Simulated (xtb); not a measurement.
xtb input (GFN2-xTB):

```bash
xtb mol.xyz --gfn 2 --sp --chrg -1 --uhf 0
```
mol.xyz:
```
5

C     -0.01960273     0.53041536     0.01007793
O      0.02915470    -0.78887498    -0.01498868
H     -1.06290528     1.00482270     0.02799415
H      0.48134512     1.04526317     0.90330047
H      0.46593892     1.07842182    -0.87185278
```

Output:

```
-----------------------------------------------------------
     |                   =====================                   |
     |                           x T B                           |
     |                   =====================                   |
     |                         S. Grimme                         |
     |          Mulliken Center for Theoretical Chemistry        |
     |                    University of Bonn                     |
      -----------------------------------------------------------

   xtb is free software: you can redistribute it and/or modify it under
   the terms of the GNU Lesser General Public License as published by
   the Free Software Foundation, either version 3 of the License, or
   (at your option) any later version.

   xtb is distributed in the hope that it will be useful,
   but WITHOUT ANY WARRANTY; without even the implied warranty of
   MERCHANTABILITY or FITNESS FOR A PARTICULAR PURPOSE.  See the
   GNU Lesser General Public License for more details.

   Cite this work as:
   * C. Bannwarth, E. Caldeweyher, S. Ehlert, A. Hansen, P. Pracht,
     J. Seibert, S. Spicher, S. Grimme, WIREs Comput. Mol. Sci., 2020, 11,
     e01493. DOI: 10.1002/wcms.1493

   for GFN2-xTB:
   * C. Bannwarth, S. Ehlert and S. Grimme., J. Chem. Theory Comput., 2019,
     15, 1652-1671. DOI: 10.1021/acs.jctc.8b01176
   for GFN1-xTB:
   * S. Grimme, C. Bannwarth, P. Shushkov, J. Chem. Theory Comput., 2017,
     13, 1989-2009. DOI: 10.1021/acs.jctc.7b00118
   for GFN0-xTB:
   * P. Pracht, E. Caldeweyher, S. Ehlert, S. Grimme, ChemRxiv, 2019, preprint.
     DOI: 10.26434/chemrxiv.8326202.v1
   for GFN-FF:
   * S. Spicher and S. Grimme, Angew. Chem. Int. Ed., 2020, 59, 15665-15673.
     DOI: 10.1002/anie.202004239

   for ALPB and GBSA implicit solvation:
   * S. Ehlert, M. Stahn, S. Spicher, S. Grimme, J. Chem. Theory Comput.,
     2021, 17, 4250-4261. DOI: 10.1021/acs.jctc.1c00471

   for ddCOSMO and CPCM-X implicit solvation:
   * M. Stahn, S. Ehlert, S. Grimme, J. Phys. Chem. A,
     2023, XX, XXXX-XXXX. DOI: 10.1021/acs.jpca.3c04382

   for DFT-D4:
   * E. Caldeweyher, C. Bannwarth and S. Grimme, J. Chem. Phys., 2017,
     147, 034112. DOI: 10.1063/1.4993215
   * E. Caldeweyher, S. Ehlert, A. Hansen, H. Neugebauer, S. Spicher,
     C. Bannwarth and S. Grimme, J. Chem. Phys., 2019, 150, 154122.
     DOI: 10.1063/1.5090222
   * E. Caldeweyher, J.-M. Mewes, S. Ehlert and S. Grimme, Phys. Chem. Chem. Phys.
     2020, 22, 8499-8512. DOI: 10.1039/D0CP00502A

   for sTDA-xTB:
   * S. Grimme and C. Bannwarth, J. Chem. Phys., 2016, 145, 054103.
     DOI: 10.1063/1.4959605

   in the mass-spec context:
   * V. Asgeirsson, C. Bauer and S. Grimme, Chem. Sci., 2017, 8, 4879.
     DOI: 10.1039/c7sc00601b
   * J. Koopman and S. Grimme, ACS Omega 2019, 4, 12, 15120-15133.
     DOI: 10.1021/acsomega.9b02011

   for metadynamics refer to:
   * S. Grimme, J. Chem. Theory Comput., 2019, 155, 2847-2862
     DOI: 10.1021/acs.jctc.9b00143

   for SPH calculations refer to:
   * S. Spicher and S. Grimme, J. Chem. Theory Comput., 2021, 17, 1701-1714
     DOI: 10.1021/acs.jctc.0c01306

   for ONIOM refer to:
   * C. Plett, A. Katbashev, S. Ehlert, S. Grimme, M. Bursch,
     Phys. Chem. Chem. Phys., 2023, 25, 17860-17868. DOI: 10.1039/D3CP02178E

   for DIPRO refer to:
   * J. Kohn, N. Gildemeister, S. Grimme, D. Fazzi, A. Hansen,
     J. Chem. Phys., 2023, just accepted.

   for PTB refer to:
   * S. Grimme, M. Mueller, A. Hansen, J. Chem. Phys., 2023, 158, 124111.
     DOI: 10.1063/5.0137838

   with help from (in alphabetical order)
   P. Atkinson, C. Bannwarth, F. Bohle, G. Brandenburg, E. Caldeweyher
   M. Checinski, S. Dohm, S. Ehlert, S. Ehrlich, I. Gerasimov, C. Hölzer
   A. Katbashev, J. Kohn, J. Koopman, C. Lavigne, S. Lehtola, F. März, M. Müller,
   F. Musil, H. Neugebauer, J. Pisarek, C. Plett, P. Pracht, F. Pultar,
   J. Seibert, P. Shushkov, S. Spicher, M. Stahn, M. Steiner, T. Strunk,
   J. Stückrath, T. Rose, and J. Unsleber

   ID    Z sym.   atoms
    1    6 C      1
    2    8 O      2
    3    1 H      3-5

           -------------------------------------------------
          |                Calculation Setup                |
           -------------------------------------------------

           -------------------------------------------------
          |                 G F N 2 - x T B                 |
           -------------------------------------------------

        Reference                      10.1021/acs.jctc.8b01176
      * Hamiltonian:
        H0-scaling (s, p, d)           1.850000    2.230000    2.230000
        zeta-weighting                 0.500000
      * Dispersion:
        s8                             2.700000
        a1                             0.520000
        a2                             5.000000
        s9                             5.000000
      * Repulsion:
        kExp                           1.500000    1.000000
        rExp                           1.000000
      * Coulomb:
        alpha                          2.000000
        third order                    shell-resolved
        anisotropic                    true
        a3                             3.000000
        a5                             4.000000
        cn-shift                       1.200000
        cn-exp                         4.000000
        max-rad                        5.000000

          ...................................................
          :                      SETUP                      :
          :.................................................:
          :  # basis functions                  11          :
          :  # atomic orbitals                  11          :
          :  # shells                            7          :
          :  # electrons                        14          :
          :  max. iterations                   250          :
          :  Hamiltonian                  GFN2-xTB          :
          :  restarted?                      false          :
          :  GBSA solvation                  false          :
          :  PC potential                    false          :
          :  electronic temp.          300.0000000     K    :
          :  accuracy                    1.0000000          :
          :  -> integral cutoff          0.2500000E+02      :
          :  -> integral neglect         0.1000000E-07      :
          :  -> SCF convergence          0.1000000E-05 Eh   :
          :  -> wf. convergence          0.1000000E-03 e    :
          :  Broyden damping             0.4000000          :
          :  net charge                         -1          :
          :  unpaired electrons                  0          :
          ...................................................

 iter      E             dE          RMSdq      gap      omega  full diag
   1     -7.8237010 -0.782370E+01  0.613E+00   13.14       0.0  T
   2     -7.9175769 -0.938760E-01  0.223E+00   10.97       1.0  T
   3     -7.9186421 -0.106517E-02  0.128E+00   10.97       1.0  T
   4     -7.9188772 -0.235053E-03  0.283E-01   10.88       1.0  T
   5     -7.9189042 -0.270802E-04  0.554E-02   11.04       1.0  T
   6     -7.9189143 -0.100785E-04  0.437E-02   10.98       1.0  T
   7     -7.9189194 -0.510101E-05  0.346E-03   11.00      12.9  T
   8     -7.9189194 -0.131172E-07  0.151E-03   11.00      29.5  T
   9     -7.9189194 -0.644605E-08  0.506E-05   11.00     884.2  T
  10     -7.9189194 -0.494893E-11  0.242E-05   11.00    1850.7  T

   *** convergence criteria satisfied after 10 iterations ***

         #    Occupation            Energy/Eh            Energy/eV
      -------------------------------------------------------------
         1        2.0000           -0.3716665             -10.1136
         2        2.0000           -0.3389142              -9.2223
         3        2.0000           -0.2587628              -7.0413
         4        2.0000           -0.2587628              -7.0413
         5        2.0000           -0.2123892              -5.7794
         6        2.0000           -0.0811108              -2.2071
         7        2.0000           -0.0811108              -2.2071 (HOMO)
         8                          0.3232635               8.7964 (LUMO)
         9                          0.3513164               9.5598
        10                          0.3513165               9.5598
        11                          0.5617808              15.2868
      -------------------------------------------------------------
                  HL-Gap            0.4043743 Eh           11.0036 eV
             Fermi-level            0.1210763 Eh            3.2947 eV

 SCC (total)                   0 d,  0 h,  0 min,  0.003 sec
 SCC setup                      ...        0 min,  0.000 sec (  4.293%)
 Dispersion                     ...        0 min,  0.000 sec (  1.020%)
 classical contributions        ...        0 min,  0.000 sec (  0.561%)
 integral evaluation            ...        0 min,  0.000 sec (  9.583%)
 iterations                     ...        0 min,  0.002 sec ( 59.003%)
 molecular gradient             ...        0 min,  0.001 sec ( 20.251%)
 printout                       ...        0 min,  0.000 sec (  4.728%)

         :::::::::::::::::::::::::::::::::::::::::::::::::::::
         ::                     SUMMARY                     ::
         :::::::::::::::::::::::::::::::::::::::::::::::::::::
         :: total energy              -7.870817499662 Eh    ::
         :: gradient norm              0.026392120958 Eh/a0 ::
         :: HOMO-LUMO gap             11.003584954615 eV    ::
         ::.................................................::
         :: SCC energy                -7.918919424362 Eh    ::
         :: -> isotropic ES            0.205174890267 Eh    ::
         :: -> anisotropic ES          0.003098078652 Eh    ::
         :: -> anisotropic XC         -0.003618483028 Eh    ::
         :: -> dispersion             -0.001725992346 Eh    ::
         :: repulsion energy           0.048101924699 Eh    ::
         :: add. restraining           0.000000000000 Eh    ::
         :: total charge              -1.000000000000 e     ::
         :::::::::::::::::::::::::::::::::::::::::::::::::::::

           -------------------------------------------------
          |                Property Printout                |
           -------------------------------------------------

    * Orbital Energies and Occupations

         #    Occupation            Energy/Eh            Energy/eV
      -------------------------------------------------------------
         1        2.0000           -0.3716665             -10.1136
         2        2.0000           -0.3389142              -9.2223
         3        2.0000           -0.2587628              -7.0413
         4        2.0000           -0.2587628              -7.0413
         5        2.0000           -0.2123892              -5.7794
         6        2.0000           -0.0811108              -2.2071
         7        2.0000           -0.0811108              -2.2071 (HOMO)
         8                          0.3232635               8.7964 (LUMO)
         9                          0.3513164               9.5598
        10                          0.3513165               9.5598
        11                          0.5617808              15.2868
      -------------------------------------------------------------
                  HL-Gap            0.4043743 Eh           11.0036 eV
             Fermi-level            0.1210763 Eh            3.2947 eV

     #   Z          covCN         q      C6AA      α(0)
     1   6 C        3.593     0.195    18.049     6.153
     2   8 O        0.854    -0.784    31.110     7.478
     3   1 H        0.913    -0.137     7.065     4.158
     4   1 H        0.913    -0.137     7.065     4.158
     5   1 H        0.913    -0.137     7.065     4.158
Note: The following floating-point exceptions are signalling: IEEE_DENORMAL
normal termination of xtb

 Mol. C6AA /au·bohr⁶  :        314.612077
 Mol. C8AA /au·bohr⁸  :       5681.935359
 Mol. α(0) /au        :         26.103613

Wiberg/Mayer (AO) data.
largest (>0.10) Wiberg bond orders for each atom

 ---------------------------------------------------------------------------
     #   Z sym  total        # sym  WBO       # sym  WBO       # sym  WBO
 ---------------------------------------------------------------------------
     1   6 C    3.970 --     2 O    1.203     4 H    0.922     3 H    0.922
                             5 H    0.922
     2   8 O    1.378 --     1 C    1.203
     3   1 H    0.981 --     1 C    0.922
     4   1 H    0.981 --     1 C    0.922
     5   1 H    0.981 --     1 C    0.922
 ---------------------------------------------------------------------------

Topologies differ in total number of bonds
Writing topology from bond orders to xtbtopo.mol

molecular dipole:
                 x           y           z       tot (Debye)
 q only:       -0.020       0.554       0.011
   full:       -0.037       1.002       0.019       2.549
molecular quadrupole (traceless):
                xx          xy          yy          xz          yz          zz
 q only:        1.184       0.132      -2.371       0.002      -0.068       1.187
  q+dip:        1.553       0.173      -3.111       0.003      -0.089       1.558
   full:        1.414       0.157      -2.833       0.003      -0.081       1.418

           -------------------------------------------------
          | TOTAL ENERGY               -7.870817499662 Eh   |
          | GRADIENT NORM               0.026392120958 Eh/α |
          | HOMO-LUMO GAP              11.003584954615 eV   |
           -------------------------------------------------

------------------------------------------------------------------------
------------------------------------------------------------------------
 total:
 SCF:
```
